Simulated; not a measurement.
With DFT-PBE+D3(BJ) with PAW potentials, Y in the hcp (Mg type) structure (P6_3/mmc) relaxes to a = 3.606 Å, c = 5.592 Å. Y has 12 nearest neighbours from 3.49 Å (anticuboctahedral).

Electronic character: metallic (no gap).

Measured, for comparison: V (Å³/atom) 32.95 [static lattice; 0 K; as given in K. Lejaeghere, V. Van Speybroeck, G. Van Oost et al., Critical reviews in solid state and materials sciences (2013), arXiv:1204.2733] against 31.49. The calculation is for a static lattice.

Symmetry was held in the PBE+D3(BJ) relaxation. The run is not spin-polarised. The pairwise dispersion correction was not fitted to metals. Axis ratios of metals converge slowly with the k-mesh, so a and c are less sure than the volume. Scalar-relativistic: spin–orbit coupling is off unless named, which matters more the heavier the elements.

Potentials: the earlier of the program's two PAW sets.
